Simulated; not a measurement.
**MgF+ (singlet): the correlation ladder at distance F1–Mg2 = 1.384 Å, cc-pVDZ**

Aim: climb from Hartree-Fock through coupled cluster and multireference methods for MgF+ (singlet) at one geometry and basis, and see what each rung misses.

Program: an electronic-structure code, Gaussian basis. Level of theory: cc-pVDZ, core rule «outside noble gas», up to 6 orbitals frozen. These are calculated values, not measurements.

To be run: UHF; CCSD(T) on RHF; BCCD(T) on RHF; CISD; CCSDT(Q) on RHF; CCSDTQ on RHF; CASSCF and MRCISD+Q, 2 electrons in 2 orbitals; CASSCF and NEVPT2, 2 electrons in 2 orbitals.

41 further runs of the same task are left out: 22 for a known fault of the program, 15 that didn't finish, 4 set aside as unsound or not needed. Runs told in other sessions of the task aren't counted.

## Step 1: What is computed

The geometry derives from a PBE0/def2-TZVP stationary point (not a proven minimum). One bond is set to the value named and the two fragments are kept rigid.

2 atoms, charge 1, spin multiplicity 1.

Atoms are counted from 1 here; the program's logs count them from 0.

Bond lengths: F1–Mg2 1.384 Å.

In the tables R marks a restricted determinant and U an unrestricted one; 'pair' is the active space of 2 electrons in 2 orbitals; energies count from the table's Hartree-Fock row.

## Step 2: UHF

Contents of in.yaml:

```yaml
crystal:
  periodic: [false, false, false]
  atoms:
    - {symbol: F, position_ang: [0.000000, 0.000000, 0.000000]}
    - {symbol: Mg, position_ang: [0.000000, 0.000000, 1.384000]}
basis:
  gaussian: {orbitals: cc-pVDZ}
total_charge: 1
magnetization: {spin_polarized: true, initial_magnetization: 0}
hamiltonian: {xc: hf}
output: {orbitals: {seedname: orbitals}}
```

The run is started by

```console
> dft run in.yaml --threads 1 --pin off --events-out ev --progress --plain --max-ram 2393MiB
```

Log:

```text
Functional definition: HF
  name "HF"
  cite "Fock, Z. Phys. 61, 126 (1930) doi:10.1007/BF01340294"
  parent pbe
  exchange = exact_x
  correlation = 0
296 factors; integrals over basis functions are off by at most 6.7e-4 eV
mean field evaluation 1: about -8118.9881 eV, gradient 5.6e1 eV
mean field evaluation 2: about -8119.1665 eV, gradient 5.6e1 eV
mean field evaluation 4: about -8128.4855 eV, gradient 1.5e0 eV
mean field evaluation 8: about -8128.5947 eV, gradient 3.6e-4 eV
mean field evaluation 16: about -8120.4901 eV, gradient 2.6e1 eV
mean field evaluation 32: about -8128.5947 eV, gradient 3.8e-6 eV
mean field -8128.59472533 eV, -298.7203463964 hartree, gradient 3.8e-6 eV, S^2 0.000000; 0 other end points of the search recorded, 0 dependent functions left out
reference -8128.59472533 eV, -298.7203463964 hartree; 10, 10 occupied and 22, 22 virtual orbitals, 296 factors
Total energy: -8128.59472533 eV, -298.7203463964 hartree
```

It took 0.18 s on 1 thread of AMD EPYC 7B13, shared host.

From the report: ⟨S²⟩ of the determinant 0.000 (pure singlet: 0.00).

The unrestricted search falls back on the restricted solution.

## Step 3: CCSD(T) on RHF

Contents of in.yaml:

```yaml
crystal:
  periodic: [false, false, false]
  atoms:
    - {symbol: F, position_ang: [0.000000, 0.000000, 0.000000]}
    - {symbol: Mg, position_ang: [0.000000, 0.000000, 1.384000]}
basis:
  gaussian: {orbitals: cc-pVDZ}
total_charge: 1
magnetization: {spin_polarized: false}
correlation: {method: ccsd_t, electrons: outside_noble_gas}
output: {forces: true}
```

The command is unchanged.

Log, shortened:

```text
Functional definition: HF
  name "HF"
  cite "Fock, Z. Phys. 61, 126 (1930) doi:10.1007/BF01340294"
  parent pbe
[...]
296 factors; integrals over basis functions are off by at most 6.7e-4 eV
[...]
mean field -8128.59472533 eV, -298.7203463964 hartree, gradient 1.8e-6 eV, S^2 0.000000; 0 other end points of the search recorded, 0 dependent functions left out
6 core orbitals not correlated: weight in the atoms' cores, before any rotation towards them, 0.992 or more for the frozen orbitals, at most 0.007 for the correlated occupied ones
reference -8128.59472533 eV, -298.7203463964 hartree; 4, 4 occupied and 22, 22 virtual orbitals, 296 factors
second order -5.46742622 eV of doubles, -0.00000000 eV of singles
cycle   1  -5.38301538 eV  change    8.4e-2 eV  update   5.9e-2
[...]
cycle  11  -5.50839372 eV  change    2.1e-6 eV  update   1.5e-6
perturbative correction -0.06596176 eV, -0.0024240498 hartree
[...]
Total energy: -8134.16908081 eV, -298.9252001818 hartree
Atom 0 at     0.000000     0.000000     0.000000 Å, force     0.000000     0.000000   -23.000244 eV/Å
Atom 1 at     0.000000     0.000000     1.384000 Å, force     0.000000    -0.000000    23.000244 eV/Å
Dipole moment:    -0.000000     0.000000     1.680806 e Å
```

It took 0.45 s on 1 thread of AMD EPYC 7B13, shared host.

From the report: correlation -5.5744 eV; T1 0.017; largest double amplitude 0.04.

## Step 4: BCCD(T) on RHF

in.yaml, as its differences from that of step 3:

```diff
@@ -9,3 +9,2 @@
 magnetization: {spin_polarized: false}
-correlation: {method: ccsd_t, electrons: outside_noble_gas}
-output: {forces: true}
+correlation: {method: bccd_t, electrons: outside_noble_gas}
```

The command is unchanged.

Log, shortened:

```text
Functional definition: HF
  name "HF"
  cite "Fock, Z. Phys. 61, 126 (1930) doi:10.1007/BF01340294"
  parent pbe
[...]
296 factors; integrals over basis functions are off by at most 6.7e-4 eV
[...]
mean field -8128.59472533 eV, -298.7203463964 hartree, gradient 1.8e-6 eV, S^2 0.000000; 0 other end points of the search recorded, 0 dependent functions left out
6 core orbitals not correlated: weight in the atoms' cores, before any rotation towards them, 0.992 or more for the frozen orbitals, at most 0.007 for the correlated occupied ones
reference -8128.59472533 eV, -298.7203463964 hartree; 4, 4 occupied and 22, 22 virtual orbitals, 296 factors
second order -5.46742622 eV of doubles, -0.00000000 eV of singles
cycle   1  -5.37685911 eV  change    9.1e-2 eV  update   5.9e-2
[...]
cycle  11  -5.49197146 eV  change    2.5e-6 eV  update   1.6e-6
perturbative correction -0.08558935 eV, -0.0031453504 hartree
Total energy: -8134.17228613 eV, -298.9253179754 hartree
```

It took 0.33 s on 1 thread of AMD EPYC 7B13, shared host.

From the report: correlation -5.5776 eV; largest double amplitude 0.04.

## Step 5: CISD

in.yaml, as its differences from that of step 4:

```diff
@@ -8,3 +8,2 @@
 total_charge: 1
-magnetization: {spin_polarized: false}
-correlation: {method: bccd_t, electrons: outside_noble_gas}
+correlation: {active_space: {ras: {orbitals: [4, 0, 22], electrons: 8, max_holes: 2, max_particles: 2}, fixed_orbitals: true}}
```

Same command.

Log:

```text
Functional definition: HF
  name "HF"
  cite "Fock, Z. Phys. 61, 126 (1930) doi:10.1007/BF01340294"
  parent pbe
  exchange = exact_x
  correlation = 0
296 factors; integrals over basis functions are off by at most 6.7e-4 eV
mean field evaluation 1: about -8118.9893 eV, gradient 7.9e1 eV
mean field evaluation 2: about -8119.0294 eV, gradient 7.9e1 eV
mean field evaluation 4: about -8128.5834 eV, gradient 2.2e0 eV
mean field evaluation 8: about -8128.5946 eV, gradient 1.2e-1 eV
mean field -8128.59472533 eV, -298.7203463964 hartree, gradient 1.8e-6 eV, S^2 0.000000; 0 other end points of the search recorded, 0 dependent functions left out
reference -8128.59472533 eV, -298.7203463964 hartree; 10, 10 occupied and 22, 22 virtual orbitals, 296 factors
state -8133.90302774 eV, -298.9154229120 hartree
Total energy: -8133.90302774 eV, -298.9154229120 hartree
```

It took 0.58 s on 1 thread of AMD EPYC 7B13, shared host.

From the report: 2,827 determinants.

## Step 6: CCSDT(Q) on RHF

in.yaml, as its differences from that of step 5:

```diff
@@ -8,2 +8,3 @@
 total_charge: 1
-correlation: {active_space: {ras: {orbitals: [4, 0, 22], electrons: 8, max_holes: 2, max_particles: 2}, fixed_orbitals: true}}
+magnetization: {spin_polarized: false}
+correlation: {method: ccsdt_q, electrons: outside_noble_gas}
```

Same command.

Log, shortened:

```text
Functional definition: HF
  name "HF"
  cite "Fock, Z. Phys. 61, 126 (1930) doi:10.1007/BF01340294"
  parent pbe
[...]
540 factors; integrals over basis functions are off by at most 1.0e-7 eV
[...]
mean field -8128.59488608 eV, -298.7203523038 hartree, gradient 2.3e-6 eV, S^2 0.000000; 0 other end points of the search recorded, 0 dependent functions left out
6 core orbitals not correlated: weight in the atoms' cores, before any rotation towards them, 0.992 or more for the frozen orbitals, at most 0.007 for the correlated occupied ones
reference -8128.59488608 eV, -298.7203523038 hartree; 4, 4 occupied and 22, 22 virtual orbitals, 540 factors
second order -5.46744022 eV of doubles, -0.00000000 eV of singles
cycle   1  -5.38302533 eV  change    8.4e-2 eV  update   6.4e-2
[...]
cycle  14  -5.57826970 eV  change   -4.6e-7 eV  update   6.3e-7
perturbative correction -0.01127083 eV, -0.0004141955 hartree
Total energy: -8134.18442661 eV, -298.9257641296 hartree
```

It took 1 s on 1 thread of AMD EPYC 7B13, shared host.

From the report: correlation -5.5895 eV; T1 0.016; largest double amplitude 0.04.

## Step 7: CCSDTQ on RHF

in.yaml, as its differences from that of step 6:

```diff
@@ -9,2 +9,2 @@
 magnetization: {spin_polarized: false}
-correlation: {method: ccsdt_q, electrons: outside_noble_gas}
+correlation: {method: ccsdtq, electrons: outside_noble_gas}
```

Same command.

Log, shortened:

```text
Functional definition: HF
  name "HF"
  cite "Fock, Z. Phys. 61, 126 (1930) doi:10.1007/BF01340294"
  parent pbe
[...]
540 factors; integrals over basis functions are off by at most 1.0e-7 eV
[...]
mean field -8128.59488608 eV, -298.7203523038 hartree, gradient 2.3e-6 eV, S^2 0.000000; 0 other end points of the search recorded, 0 dependent functions left out
6 core orbitals not correlated: weight in the atoms' cores, before any rotation towards them, 0.992 or more for the frozen orbitals, at most 0.007 for the correlated occupied ones
reference -8128.59488608 eV, -298.7203523038 hartree; 4, 4 occupied and 22, 22 virtual orbitals, 540 factors
second order -5.46744022 eV of doubles, -0.00000000 eV of singles
cycle   1  -5.38302533 eV  change    8.4e-2 eV  update   6.4e-2
[...]
cycle  16  -5.58831033 eV  change   -5.5e-7 eV  update   8.4e-7
Total energy: -8134.18319641 eV, -298.9257189207 hartree
```

It took 20 s on 1 thread of AMD EPYC 7B13, shared host; peak memory 0.26 GiB.

From the report: correlation -5.5883 eV; T1 0.015; largest double amplitude 0.04.

## Step 8: CASSCF and MRCISD+Q, 2 electrons in 2 orbitals

in.yaml, as its differences from that of step 7:

```diff
@@ -8,3 +8,2 @@
 total_charge: 1
-magnetization: {spin_polarized: false}
-correlation: {method: ccsdtq, electrons: outside_noble_gas}
+correlation: {method: fic_mrcisd_q, electrons: outside_noble_gas, active_space: {window: {electrons: 2, orbitals: 2}}}
```

Same command.

Log, shortened:

```text
Functional definition: HF
  name "HF"
  cite "Fock, Z. Phys. 61, 126 (1930) doi:10.1007/BF01340294"
  parent pbe
[...]
296 factors; integrals over basis functions are off by at most 6.7e-4 eV
[...]
mean field -8128.59472533 eV, -298.7203463964 hartree, gradient 1.8e-6 eV, S^2 0.000000; 0 other end points of the search recorded, 0 dependent functions left out
reference -8128.59472533 eV, -298.7203463964 hartree; 10, 10 occupied and 22, 22 virtual orbitals, 296 factors
state -8128.98111880 eV, -298.7345460946 hartree
contracted CI cycle   1: correlation 0.00000000 eV, 0.0000000000 hartree, residual 2.87e1 eV
contracted CI cycle   2: correlation -4.78174734 eV, -0.1757259736 hartree, residual 4.63e0 eV
contracted CI cycle   3: correlation -4.95507263 eV, -0.1820955605 hartree, residual 1.23e0 eV
contracted CI cycle   4: correlation -4.97167171 eV, -0.1827055654 hartree, residual 4.25e-1 eV
contracted CI cycle   5: correlation -4.97397208 eV, -0.1827901026 hartree, residual 1.71e-1 eV
contracted CI cycle   6: correlation -4.97433858 eV, -0.1828035712 hartree, residual 6.81e-2 eV
contracted CI cycle   7: correlation -4.97440598 eV, -0.1828060480 hartree, residual 3.39e-2 eV
contracted CI cycle   8: correlation -4.97442222 eV, -0.1828066449 hartree, residual 1.53e-2 eV
contracted CI cycle   9: correlation -4.97442558 eV, -0.1828067681 hartree, residual 7.32e-3 eV
contracted CI cycle  10: correlation -4.97442627 eV, -0.1828067936 hartree, residual 2.79e-3 eV
contracted CI cycle  11: correlation -4.97442636 eV, -0.1828067970 hartree, residual 9.58e-4 eV
state -8128.98111880 eV, -298.7345460946 hartree; corrected -8134.14946573 eV, -298.9244793411 hartree
Total energy: -8134.14946573 eV, -298.9244793411 hartree
```

Run time: 0.61 s. Hardware: 1 thread of AMD EPYC 7B13, shared host.

From the report: 4 determinants; active occupations 1.99, 0.01.

## Step 9: CASSCF and NEVPT2, 2 electrons in 2 orbitals

in.yaml, as its differences from that of step 8:

```diff
@@ -8,2 +8,2 @@
 total_charge: 1
-correlation: {method: fic_mrcisd_q, electrons: outside_noble_gas, active_space: {window: {electrons: 2, orbitals: 2}}}
+correlation: {method: sc_nevpt2, electrons: outside_noble_gas, active_space: {window: {electrons: 2, orbitals: 2}}}
```

Launched as before.

Log:

```text
Functional definition: HF
  name "HF"
  cite "Fock, Z. Phys. 61, 126 (1930) doi:10.1007/BF01340294"
  parent pbe
  exchange = exact_x
  correlation = 0
296 factors; integrals over basis functions are off by at most 6.7e-4 eV
mean field evaluation 1: about -8118.9893 eV, gradient 7.9e1 eV
mean field evaluation 2: about -8119.0294 eV, gradient 7.9e1 eV
mean field evaluation 4: about -8128.5834 eV, gradient 2.2e0 eV
mean field evaluation 8: about -8128.5946 eV, gradient 1.2e-1 eV
mean field -8128.59472533 eV, -298.7203463964 hartree, gradient 1.8e-6 eV, S^2 0.000000; 0 other end points of the search recorded, 0 dependent functions left out
reference -8128.59472533 eV, -298.7203463964 hartree; 10, 10 occupied and 22, 22 virtual orbitals, 296 factors
state -8128.98111880 eV, -298.7345460946 hartree
state -8128.98111880 eV, -298.7345460946 hartree; corrected -8134.04446384 eV, -298.9206205928 hartree
Total energy: -8134.04446384 eV, -298.9206205928 hartree
```

It took 0.39 s on 1 thread of AMD EPYC 7B13, shared host.

From the report: 4 determinants; active occupations 1.99, 0.01.

## Step 10: The ladder

The yardstick is RCCSDTQ, where the cluster series has nearly closed. Rows without a time are mean-field rows or come out of runs for another level: lower rungs of the coupled-cluster runs, CASSCF and MRCISD of the multireference runs, or the Hartree-Fock search. The times of RCCSD(T) include forces.

Differences are taken before rounding.

| method | energy from the lowest RHF (meV) | from RCCSDTQ (meV) | time |
| --- | --- | --- | --- |
| RHF | 0.0 | +5588.5 |  |
| RMP2 | -5467.4 | +121.0 |  |
| RCCSD | -5508.4 | +80.1 |  |
| RCCSD(T) | -5574.4 | +14.1 | 0.45 s |
| BCCD(T) | -5577.6 | +10.9 | 0.33 s |
| RCCSDT | -5578.4 | +10.0 |  |
| RCCSDT(Q) | -5589.7 | -1.2 | 1 s |
| RCCSDTQ | -5588.5 | 0 | 20 s |
| CASSCF pair | -386.4 | +5202.1 |  |
| NEVPT2 pair | -5449.7 | +138.7 | 0.39 s |
| MRCISD pair | -5360.8 | +227.7 |  |
| MRCISD+Q pair | -5554.7 | +33.7 | 0.61 s |

Among the levels timed on like hardware and quicker than the yardstick, those that no quicker one beats, quickest first: BCCD(T) (0.33 s, +10.9 meV); RCCSDT(Q) (1 s, -1.2 meV). Runs this short are mostly start-up, so their order is noise.

Not comparable, so not listed: CISD (they don't share determinant, frozen orbitals or solution with the rows shown, or repeat one).

## Step 11: Results

```
                         quantity                                                value
      RCCSDTQ from the RHF energy                                           -5.5885 eV
                RMP2 from RCCSDTQ                                           +121.0 meV
               RCCSD from RCCSDTQ                                            +80.1 meV
            RCCSD(T) from RCCSDTQ                                            +14.1 meV
           RCCSDT(Q) from RCCSDTQ                                             -1.2 meV
         NEVPT2 pair from RCCSDTQ                                           +138.7 meV
       MRCISD+Q pair from RCCSDTQ                                            +33.7 meV
levels within 1 kcal/mol (43 meV)  RCCSD(T), BCCD(T), RCCSDT, RCCSDT(Q), MRCISD+Q pair
                    T1 diagnostic                                                0.017
```

In words: RCCSD(T) misses by +14.1 meV, 0.3 % of the correlation energy. Of the multireference levels listed MRCISD+Q pair comes nearest in total energy (+33.7 meV), which doesn't show that its space is the better one. These misses are within one basis, not against nature.
